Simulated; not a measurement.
# BSiP (triplet): B3LYP, wB97M-V, B2PLYP over vertical spin and charge gaps and displaced geometries, cc-pVDZ

Aim: run BSiP (triplet) with these functionals over vertical spin and charge gaps and displaced geometries, and hold them against the top wave-function level at the same points.

Program: an electronic-structure code, Gaussian basis. Level of theory: cc-pVDZ, all electrons in the functionals, frozen cores in the correlation of double hybrids and RPA. These are calculated values, not measurements.

To be run: B3LYP, wB97M-V, B2PLYP, at charge 0, triplet; charge 0, singlet; charge 0, quintet; charge 1, doublet; charge 1, quartet; displaced geometry v1; displaced geometry v2.

23 further runs of the same task are left out: 10 that didn't finish, 13 set aside as unsound or not needed. Runs told in other sessions of the task aren't counted.

## (1) The geometry

The geometry is a PBE0/def2-TZVP stationary point (not a proven minimum).

3 atoms, charge 0, spin multiplicity 3.

Atoms are counted from 1 here; the program's logs count them from 0.

Bond lengths: P1–B2 1.761 Å, B2–Si3 1.939 Å. Angles: P1–B2–Si3 180.0°.

Coordinates:

```xyz
3

P     0.0000    0.0000   -1.8204
B     0.0000    0.0000   -0.0592
Si    0.0000    0.0000    1.8796
```

No dispersion term is added; wB97M-V holds VV10 nonlocal correlation. B3LYP takes the VWN-RPA correlation.

The geometry shown and the zero of energy belong to the point charge 0, triplet. The yardstick, UCCSD(T), and other wave-function levels (R restricted, U unrestricted, valence and pair active spaces) come from earlier runs.

## (2) B3LYP, charge 0, triplet

File in.yaml:

```yaml
crystal:
  periodic: [false, false, false]
  atoms:
    - {symbol: P, position_ang: [0.000000, 0.000000, -1.820400]}
    - {symbol: B, position_ang: [0.000000, 0.000000, -0.059200]}
    - {symbol: Si, position_ang: [0.000000, 0.000000, 1.879600]}
basis:
  gaussian: {orbitals: cc-pVDZ}
magnetization: {spin_polarized: true, initial_magnetization: 2}
hamiltonian: {xc: {name: B3LYP}}
```

Run with:

```
> dft run in.yaml --threads 1 --pin off --events-out ev --progress --plain --max-ram 2393MiB
```

The log of the run:

```text
Functional definition: B3LYP
  name "B3LYP"
  cite "Stephens, Devlin, Chabalowski & Frisch, J. Phys. Chem. 98, 11623 (1994) doi:10.1021/j100096a001"
  cite "Becke, Phys. Rev. A 38, 3098 (1988) doi:10.1103/PhysRevA.38.3098"
  cite "Lee, Yang & Parr, Phys. Rev. B 37, 785 (1988) doi:10.1103/PhysRevB.37.785"
  cite "Vosko, Wilk & Nusair, Can. J. Phys. 58, 1200 (1980) doi:10.1139/p80-159"
  parameter a0 = 0.2
  parameter ax = 0.72
  parameter ac = 0.81
  exchange = (1 - a0 - ax)*slater_x + ax*b88_x + a0*exact_x
  correlation = (1 - ac)*vwn_rpa_c + ac*lyp_c
510 factors; integrals over basis functions are off by at most 1.2e-3 eV
mean field evaluation 1: about -17833.2102 eV, gradient 2.4e1 eV
mean field evaluation 2: about -17775.8600 eV, gradient 6.9e1 eV
mean field evaluation 4: about -17837.2960 eV, gradient 1.1e1 eV
mean field evaluation 8: about -17838.4373 eV, gradient 2.4e-1 eV
mean field evaluation 16: about -17838.4474 eV, gradient 7.3e-2 eV
mean field evaluation 32: about -17833.2102 eV, gradient 2.4e1 eV
mean field evaluation 64: about -17838.6394 eV, gradient 1.1e0 eV
mean field -17839.19825595 eV, -655.5784440632 hartree, gradient 2.1e-5 eV, S^2 2.009921; 10 other end points of the search recorded, 0 dependent functions left out
reference -17839.19846394 eV, -655.5784517066 hartree; 18, 16 occupied and 32, 34 virtual orbitals, 510 factors
Total energy: -17839.19846394 eV, -655.5784517066 hartree
```

Run time: 7 s. Hardware: 1 thread of Arm Neoverse V2, shared host.

From the report: ⟨S²⟩ of the determinant 2.010 (pure triplet: 2.00).

## (3) B3LYP, charge 0, singlet

Edit in.yaml of step 2 so:

```diff
@@ -8,3 +8,3 @@
   gaussian: {orbitals: cc-pVDZ}
-magnetization: {spin_polarized: true, initial_magnetization: 2}
+magnetization: {spin_polarized: true, initial_magnetization: 0}
 hamiltonian: {xc: {name: B3LYP}}
```

Same command.

The log of the run (excerpt; [...] marks lines left out):

```text
Functional definition: B3LYP
  name "B3LYP"
  cite "Stephens, Devlin, Chabalowski & Frisch, J. Phys. Chem. 98, 11623 (1994) doi:10.1021/j100096a001"
  cite "Becke, Phys. Rev. A 38, 3098 (1988) doi:10.1103/PhysRevA.38.3098"
  cite "Lee, Yang & Parr, Phys. Rev. B 37, 785 (1988) doi:10.1103/PhysRevB.37.785"
  cite "Vosko, Wilk & Nusair, Can. J. Phys. 58, 1200 (1980) doi:10.1139/p80-159"
[...]
510 factors; integrals over basis functions are off by at most 1.2e-3 eV
[...]
mean field -17840.10708569 eV, -655.6118429402 hartree, gradient 5.0e-6 eV, S^2 0.263510; 4 other end points of the search recorded, 0 dependent functions left out
reference -17840.10729550 eV, -655.6118506505 hartree; 17, 17 occupied and 33, 33 virtual orbitals, 510 factors
Total energy: -17840.10729550 eV, -655.6118506505 hartree
```

It took 3.8 s on 1 thread of Arm Neoverse V2, shared host.

From the report: ⟨S²⟩ of the determinant 0.264 (pure singlet: 0.00).

From charge 0, triplet: -0.909 eV.

## (4) B3LYP, charge 0, quintet

Edit in.yaml of step 3 so:

```diff
@@ -8,3 +8,3 @@
   gaussian: {orbitals: cc-pVDZ}
-magnetization: {spin_polarized: true, initial_magnetization: 0}
+magnetization: {spin_polarized: true, initial_magnetization: 4}
 hamiltonian: {xc: {name: B3LYP}}
```

Launched as before.

The log of the run (excerpt; [...] marks lines left out):

```text
Functional definition: B3LYP
  name "B3LYP"
  cite "Stephens, Devlin, Chabalowski & Frisch, J. Phys. Chem. 98, 11623 (1994) doi:10.1021/j100096a001"
  cite "Becke, Phys. Rev. A 38, 3098 (1988) doi:10.1103/PhysRevA.38.3098"
  cite "Lee, Yang & Parr, Phys. Rev. B 37, 785 (1988) doi:10.1103/PhysRevB.37.785"
  cite "Vosko, Wilk & Nusair, Can. J. Phys. 58, 1200 (1980) doi:10.1139/p80-159"
[...]
510 factors; integrals over basis functions are off by at most 1.2e-3 eV
[...]
mean field -17837.78066737 eV, -655.5263486439 hartree, gradient 7.5e-6 eV, S^2 6.011275; 4 other end points of the search recorded, 0 dependent functions left out
reference -17837.78088074 eV, -655.5263564851 hartree; 19, 15 occupied and 31, 35 virtual orbitals, 510 factors
Total energy: -17837.78088074 eV, -655.5263564851 hartree
```

It took 6 s on 1 thread of Arm Neoverse V2, shared host.

From the report: ⟨S²⟩ of the determinant 6.011 (pure quintet: 6.00).

From charge 0, triplet: +1.418 eV.

## (5) B3LYP, charge 1, doublet

Edit in.yaml of step 4 so:

```diff
@@ -8,3 +8,4 @@
   gaussian: {orbitals: cc-pVDZ}
-magnetization: {spin_polarized: true, initial_magnetization: 4}
+total_charge: 1
+magnetization: {spin_polarized: true, initial_magnetization: 1}
 hamiltonian: {xc: {name: B3LYP}}
```

The command is unchanged.

The log of the run (excerpt; [...] marks lines left out):

```text
Functional definition: B3LYP
  name "B3LYP"
  cite "Stephens, Devlin, Chabalowski & Frisch, J. Phys. Chem. 98, 11623 (1994) doi:10.1021/j100096a001"
  cite "Becke, Phys. Rev. A 38, 3098 (1988) doi:10.1103/PhysRevA.38.3098"
  cite "Lee, Yang & Parr, Phys. Rev. B 37, 785 (1988) doi:10.1103/PhysRevB.37.785"
  cite "Vosko, Wilk & Nusair, Can. J. Phys. 58, 1200 (1980) doi:10.1139/p80-159"
[...]
510 factors; integrals over basis functions are off by at most 1.2e-3 eV
[...]
mean field -17831.44276846 eV, -655.2934351551 hartree, gradient 1.3e-5 eV, S^2 0.784195; 14 other end points of the search recorded, 0 dependent functions left out
reference -17831.44296777 eV, -655.2934424796 hartree; 17, 16 occupied and 33, 34 virtual orbitals, 510 factors
Total energy: -17831.44296777 eV, -655.2934424796 hartree
```

Run time: 13 s. Hardware: 1 thread of Arm Neoverse V2, shared host.

From the report: ⟨S²⟩ of the determinant 0.784 (pure doublet: 0.75).

From charge 0, triplet: +7.755 eV.

## (6) B3LYP, charge 1, quartet

Edit in.yaml of step 5 so:

```diff
@@ -9,3 +9,3 @@
 total_charge: 1
-magnetization: {spin_polarized: true, initial_magnetization: 1}
+magnetization: {spin_polarized: true, initial_magnetization: 3}
 hamiltonian: {xc: {name: B3LYP}}
```

Launched as before.

The log of the run (excerpt; [...] marks lines left out):

```text
Functional definition: B3LYP
  name "B3LYP"
  cite "Stephens, Devlin, Chabalowski & Frisch, J. Phys. Chem. 98, 11623 (1994) doi:10.1021/j100096a001"
  cite "Becke, Phys. Rev. A 38, 3098 (1988) doi:10.1103/PhysRevA.38.3098"
  cite "Lee, Yang & Parr, Phys. Rev. B 37, 785 (1988) doi:10.1103/PhysRevB.37.785"
  cite "Vosko, Wilk & Nusair, Can. J. Phys. 58, 1200 (1980) doi:10.1139/p80-159"
[...]
510 factors; integrals over basis functions are off by at most 1.2e-3 eV
[...]
mean field -17830.22350435 eV, -655.2486280251 hartree, gradient 6.3e-6 eV, S^2 3.777828; 15 other end points of the search recorded, 0 dependent functions left out
reference -17830.22370560 eV, -655.2486354210 hartree; 18, 15 occupied and 32, 35 virtual orbitals, 510 factors
Total energy: -17830.22370560 eV, -655.2486354210 hartree
```

Wall time 14 s (1 thread of Arm Neoverse V2, shared host).

From the report: ⟨S²⟩ of the determinant 3.778 (pure quartet: 3.75).

From charge 0, triplet: +8.975 eV.

## (7) B3LYP, displaced geometry v1

File in.yaml:

```yaml
crystal:
  periodic: [false, false, false]
  atoms:
    - {symbol: P, position_ang: [-0.015433, -0.009008, -1.798760]}
    - {symbol: B, position_ang: [-0.016266, -0.025151, -0.048713]}
    - {symbol: Si, position_ang: [0.031698, 0.034159, 1.847473]}
basis:
  gaussian: {orbitals: cc-pVDZ}
magnetization: {spin_polarized: true, initial_magnetization: 2}
hamiltonian: {xc: {name: B3LYP}}
```

Same command.

The log of the run (excerpt; [...] marks lines left out):

```text
Functional definition: B3LYP
  name "B3LYP"
  cite "Stephens, Devlin, Chabalowski & Frisch, J. Phys. Chem. 98, 11623 (1994) doi:10.1021/j100096a001"
  cite "Becke, Phys. Rev. A 38, 3098 (1988) doi:10.1103/PhysRevA.38.3098"
  cite "Lee, Yang & Parr, Phys. Rev. B 37, 785 (1988) doi:10.1103/PhysRevB.37.785"
  cite "Vosko, Wilk & Nusair, Can. J. Phys. 58, 1200 (1980) doi:10.1139/p80-159"
[...]
510 factors; integrals over basis functions are off by at most 1.2e-3 eV
[...]
mean field -17839.16348884 eV, -655.5771663954 hartree, gradient 3.0e-6 eV, S^2 2.009559; 8 other end points of the search recorded, 0 dependent functions left out
reference -17839.16369637 eV, -655.5771740222 hartree; 18, 16 occupied and 32, 34 virtual orbitals, 510 factors
Total energy: -17839.16369637 eV, -655.5771740222 hartree
```

It took 15 s on 1 thread of Arm Neoverse V2, shared host.

From the report: ⟨S²⟩ of the determinant 2.010 (pure triplet: 2.00).

From charge 0, triplet: +0.035 eV.

## (8) B3LYP, displaced geometry v2

File in.yaml:

```yaml
crystal:
  periodic: [false, false, false]
  atoms:
    - {symbol: P, position_ang: [0.084376, 0.005225, -1.825402]}
    - {symbol: B, position_ang: [-0.080498, 0.013599, -0.052609]}
    - {symbol: Si, position_ang: [-0.003878, -0.018825, 1.878011]}
basis:
  gaussian: {orbitals: cc-pVDZ}
magnetization: {spin_polarized: true, initial_magnetization: 2}
hamiltonian: {xc: {name: B3LYP}}
```

Same command.

The log of the run (excerpt; [...] marks lines left out):

```text
Functional definition: B3LYP
  name "B3LYP"
  cite "Stephens, Devlin, Chabalowski & Frisch, J. Phys. Chem. 98, 11623 (1994) doi:10.1021/j100096a001"
  cite "Becke, Phys. Rev. A 38, 3098 (1988) doi:10.1103/PhysRevA.38.3098"
  cite "Lee, Yang & Parr, Phys. Rev. B 37, 785 (1988) doi:10.1103/PhysRevB.37.785"
  cite "Vosko, Wilk & Nusair, Can. J. Phys. 58, 1200 (1980) doi:10.1139/p80-159"
[...]
510 factors; integrals over basis functions are off by at most 1.1e-3 eV
[...]
mean field -17839.19605527 eV, -655.5783631899 hartree, gradient 3.0e-6 eV, S^2 2.011113; 10 other end points of the search recorded, 0 dependent functions left out
reference -17839.19626358 eV, -655.5783708449 hartree; 18, 16 occupied and 32, 34 virtual orbitals, 510 factors
Total energy: -17839.19626358 eV, -655.5783708449 hartree
```

Run time: 13 s. Hardware: 1 thread of Arm Neoverse V2, shared host.

From the report: ⟨S²⟩ of the determinant 2.011 (pure triplet: 2.00).

From charge 0, triplet: +0.002 eV.

## (9) wB97M-V, charge 0, triplet

File in.yaml:

```yaml
crystal:
  periodic: [false, false, false]
  atoms:
    - {symbol: P, position_ang: [0.000000, 0.000000, -1.820400]}
    - {symbol: B, position_ang: [0.000000, 0.000000, -0.059200]}
    - {symbol: Si, position_ang: [0.000000, 0.000000, 1.879600]}
basis:
  gaussian: {orbitals: cc-pVDZ}
magnetization: {spin_polarized: true, initial_magnetization: 2}
hamiltonian: {xc: {name: wB97M-V}}
output: {forces: true, orbitals: {seedname: orbitals}}
```

Launched as before.

The log of the run (excerpt; [...] marks lines left out):

```text
Functional definition: wB97M-V
  name "wB97M-V"
  cite "Mardirossian & Head-Gordon, J. Chem. Phys. 144, 214110 (2016) doi:10.1063/1.4952647"
  cite "Becke, J. Chem. Phys. 107, 8554 (1997) doi:10.1063/1.475007"
  cite "Vydrov & Van Voorhis, J. Chem. Phys. 133, 244103 (2010) doi:10.1063/1.3521275"
  # Of w^i u^j: cxij and so on, Table III.
[...]
  gx(w, u) = 1 - cx + cx01*u + cx10*w
  gss(w, u) = css00 + css04*u^4 + css10*w + css20*w^2 + css43*w^4*u^3
  gos(w, u) = cos00 + cos10*w + (cos20 + cos21*u)*w^2 + (cos60 + cos61*u)*w^6
[...]
      + integral(e_c_pw_mod_opposite_spin*gos(b97_w_opposite, b97_u_opposite)) + vv10(b, c)
510 factors; integrals over basis functions are off by at most 1.2e-3 eV
160 factors; integrals over basis functions are off by at most 1.7e-5 eV
[...]
mean field -17836.77311386 eV, -655.4893217354 hartree, gradient 1.7e-6 eV, S^2 2.003466; 10 other end points of the search recorded, 0 dependent functions left out
[...]
reference -17836.77314500 eV, -655.4893228798 hartree; 18, 16 occupied and 32, 34 virtual orbitals, 510 factors
Total energy: -17836.77314500 eV, -655.4893228798 hartree
Atom 0 at     0.000000     0.000000    -1.820400 Å, force     0.000000    -0.000000     0.087744 eV/Å
Atom 1 at     0.000000     0.000000    -0.059200 Å, force    -0.000000     0.000000    -0.377763 eV/Å
Atom 2 at     0.000000     0.000000     1.879600 Å, force    -0.000000     0.000000     0.290019 eV/Å
Dipole moment:    -0.000000     0.000000     0.173357 e Å
```

Wall time 31 s (1 thread of Arm Neoverse V2, shared host).

From the report: ⟨S²⟩ of the determinant 2.003 (pure triplet: 2.00).

## (10) wB97M-V, charge 0, singlet

Edit in.yaml of step 9 so:

```diff
@@ -8,3 +8,3 @@
   gaussian: {orbitals: cc-pVDZ}
-magnetization: {spin_polarized: true, initial_magnetization: 2}
+magnetization: {spin_polarized: true, initial_magnetization: 0}
 hamiltonian: {xc: {name: wB97M-V}}
```

The command is unchanged.

The log of the run (excerpt; [...] marks lines left out):

```text
Functional definition: wB97M-V
  name "wB97M-V"
  cite "Mardirossian & Head-Gordon, J. Chem. Phys. 144, 214110 (2016) doi:10.1063/1.4952647"
  cite "Becke, J. Chem. Phys. 107, 8554 (1997) doi:10.1063/1.475007"
  cite "Vydrov & Van Voorhis, J. Chem. Phys. 133, 244103 (2010) doi:10.1063/1.3521275"
  # Of w^i u^j: cxij and so on, Table III.
[...]
  gx(w, u) = 1 - cx + cx01*u + cx10*w
  gss(w, u) = css00 + css04*u^4 + css10*w + css20*w^2 + css43*w^4*u^3
  gos(w, u) = cos00 + cos10*w + (cos20 + cos21*u)*w^2 + (cos60 + cos61*u)*w^6
[...]
      + integral(e_c_pw_mod_opposite_spin*gos(b97_w_opposite, b97_u_opposite)) + vv10(b, c)
510 factors; integrals over basis functions are off by at most 1.2e-3 eV
160 factors; integrals over basis functions are off by at most 1.7e-5 eV
[...]
mean field -17837.58918867 eV, -655.5193119313 hartree, gradient 1.2e-5 eV, S^2 0.587562; 7 other end points of the search recorded, 0 dependent functions left out
[...]
reference -17837.58922015 eV, -655.5193130881 hartree; 17, 17 occupied and 33, 33 virtual orbitals, 510 factors
Total energy: -17837.58922015 eV, -655.5193130881 hartree
Atom 0 at     0.000000     0.000000    -1.820400 Å, force    -0.000000     0.000000     1.436739 eV/Å
Atom 1 at     0.000000     0.000000    -0.059200 Å, force    -0.000000     0.000000    -0.216423 eV/Å
Atom 2 at     0.000000     0.000000     1.879600 Å, force     0.000000    -0.000000    -1.220317 eV/Å
Dipole moment:    -0.000000     0.000000     0.416605 e Å
```

Wall time 30 s (1 thread of Arm Neoverse V2, shared host).

From the report: ⟨S²⟩ of the determinant 0.588 (pure singlet: 0.00). The determinant of wB97M-V (⟨S²⟩ 0.59) is far from a pure spin state, so its energy mixes those of several spin states; that is harmless only where they are near-degenerate.

From charge 0, triplet: -0.816 eV.

## (11) wB97M-V, charge 0, quintet

Edit in.yaml of step 10 so:

```diff
@@ -8,3 +8,3 @@
   gaussian: {orbitals: cc-pVDZ}
-magnetization: {spin_polarized: true, initial_magnetization: 0}
+magnetization: {spin_polarized: true, initial_magnetization: 4}
 hamiltonian: {xc: {name: wB97M-V}}
```

The command is unchanged.

The log of the run (excerpt; [...] marks lines left out):

```text
Functional definition: wB97M-V
  name "wB97M-V"
  cite "Mardirossian & Head-Gordon, J. Chem. Phys. 144, 214110 (2016) doi:10.1063/1.4952647"
  cite "Becke, J. Chem. Phys. 107, 8554 (1997) doi:10.1063/1.475007"
  cite "Vydrov & Van Voorhis, J. Chem. Phys. 133, 244103 (2010) doi:10.1063/1.3521275"
  # Of w^i u^j: cxij and so on, Table III.
[...]
  gx(w, u) = 1 - cx + cx01*u + cx10*w
  gss(w, u) = css00 + css04*u^4 + css10*w + css20*w^2 + css43*w^4*u^3
  gos(w, u) = cos00 + cos10*w + (cos20 + cos21*u)*w^2 + (cos60 + cos61*u)*w^6
[...]
      + integral(e_c_pw_mod_opposite_spin*gos(b97_w_opposite, b97_u_opposite)) + vv10(b, c)
510 factors; integrals over basis functions are off by at most 1.2e-3 eV
160 factors; integrals over basis functions are off by at most 1.7e-5 eV
[...]
mean field -17835.45841537 eV, -655.4410074568 hartree, gradient 1.2e-5 eV, S^2 6.006349; 2 other end points of the search recorded, 0 dependent functions left out
[...]
reference -17835.45844581 eV, -655.4410085757 hartree; 19, 15 occupied and 31, 35 virtual orbitals, 510 factors
Total energy: -17835.45844581 eV, -655.4410085757 hartree
Atom 0 at     0.000000     0.000000    -1.820400 Å, force     0.000000    -0.000000    -4.441874 eV/Å
Atom 1 at     0.000000     0.000000    -0.059200 Å, force    -0.000000     0.000000     4.981595 eV/Å
Atom 2 at     0.000000     0.000000     1.879600 Å, force    -0.000000     0.000000    -0.539721 eV/Å
Dipole moment:    -0.000000     0.000000    -0.372993 e Å
```

It took 15 s on 1 thread of Arm Neoverse V2, shared host.

From the report: ⟨S²⟩ of the determinant 6.006 (pure quintet: 6.00).

From charge 0, triplet: +1.315 eV.

## (12) wB97M-V, charge 1, doublet

Edit in.yaml of step 11 so:

```diff
@@ -8,3 +8,4 @@
   gaussian: {orbitals: cc-pVDZ}
-magnetization: {spin_polarized: true, initial_magnetization: 4}
+total_charge: 1
+magnetization: {spin_polarized: true, initial_magnetization: 1}
 hamiltonian: {xc: {name: wB97M-V}}
```

The command is unchanged.

The log of the run (excerpt; [...] marks lines left out):

```text
Functional definition: wB97M-V
  name "wB97M-V"
  cite "Mardirossian & Head-Gordon, J. Chem. Phys. 144, 214110 (2016) doi:10.1063/1.4952647"
  cite "Becke, J. Chem. Phys. 107, 8554 (1997) doi:10.1063/1.475007"
  cite "Vydrov & Van Voorhis, J. Chem. Phys. 133, 244103 (2010) doi:10.1063/1.3521275"
  # Of w^i u^j: cxij and so on, Table III.
[...]
  gx(w, u) = 1 - cx + cx01*u + cx10*w
  gss(w, u) = css00 + css04*u^4 + css10*w + css20*w^2 + css43*w^4*u^3
  gos(w, u) = cos00 + cos10*w + (cos20 + cos21*u)*w^2 + (cos60 + cos61*u)*w^6
[...]
      + integral(e_c_pw_mod_opposite_spin*gos(b97_w_opposite, b97_u_opposite)) + vv10(b, c)
510 factors; integrals over basis functions are off by at most 1.2e-3 eV
160 factors; integrals over basis functions are off by at most 1.7e-5 eV
[...]
mean field -17829.17087265 eV, -655.2099445239 hartree, gradient 7.6e-6 eV, S^2 0.821469; 12 other end points of the search recorded, 0 dependent functions left out
[...]
reference -17829.17090597 eV, -655.2099457483 hartree; 17, 16 occupied and 33, 34 virtual orbitals, 510 factors
Total energy: -17829.17090597 eV, -655.2099457483 hartree
Atom 0 at     0.000000     0.000000    -1.820400 Å, force    -0.000000     0.000000     0.794577 eV/Å
Atom 1 at     0.000000     0.000000    -0.059200 Å, force    -0.000000     0.000000    -1.504400 eV/Å
Atom 2 at     0.000000     0.000000     1.879600 Å, force     0.000000    -0.000000     0.709822 eV/Å
Dipole moment:    -0.000000     0.000000     0.613895 e Å
```

It took 46 s on 1 thread of Arm Neoverse V2, shared host.

From the report: ⟨S²⟩ of the determinant 0.821 (pure doublet: 0.75).

From charge 0, triplet: +7.602 eV.

## (13) wB97M-V, charge 1, quartet

Edit in.yaml of step 12 so:

```diff
@@ -9,4 +9,4 @@
 total_charge: 1
-magnetization: {spin_polarized: true, initial_magnetization: 1}
+magnetization: {spin_polarized: true, initial_magnetization: 3}
 hamiltonian: {xc: {name: wB97M-V}}
-output: {forces: true, orbitals: {seedname: orbitals}}
+output: {orbitals: {seedname: orbitals}}
```

The command is unchanged.

The log of the run (excerpt; [...] marks lines left out):

```text
Functional definition: wB97M-V
  name "wB97M-V"
  cite "Mardirossian & Head-Gordon, J. Chem. Phys. 144, 214110 (2016) doi:10.1063/1.4952647"
  cite "Becke, J. Chem. Phys. 107, 8554 (1997) doi:10.1063/1.475007"
  cite "Vydrov & Van Voorhis, J. Chem. Phys. 133, 244103 (2010) doi:10.1063/1.3521275"
  # Of w^i u^j: cxij and so on, Table III.
[...]
  gx(w, u) = 1 - cx + cx01*u + cx10*w
  gss(w, u) = css00 + css04*u^4 + css10*w + css20*w^2 + css43*w^4*u^3
  gos(w, u) = cos00 + cos10*w + (cos20 + cos21*u)*w^2 + (cos60 + cos61*u)*w^6
[...]
      + integral(e_c_pw_mod_opposite_spin*gos(b97_w_opposite, b97_u_opposite)) + vv10(b, c)
510 factors; integrals over basis functions are off by at most 1.2e-3 eV
160 factors; integrals over basis functions are off by at most 1.7e-5 eV
[...]
mean field -17828.06713053 eV, -655.1693827491 hartree, gradient 2.2e-5 eV, S^2 3.754752; 5 other end points of the search recorded, 0 dependent functions left out
reference -17828.06716277 eV, -655.1693839339 hartree; 18, 15 occupied and 32, 35 virtual orbitals, 510 factors
Total energy: -17828.06716277 eV, -655.1693839339 hartree
```

It took 25 s on 1 thread of Arm Neoverse V2, shared host.

From the report: ⟨S²⟩ of the determinant 3.755 (pure quartet: 3.75).

From charge 0, triplet: +8.706 eV.

[end of part 1 of 2]
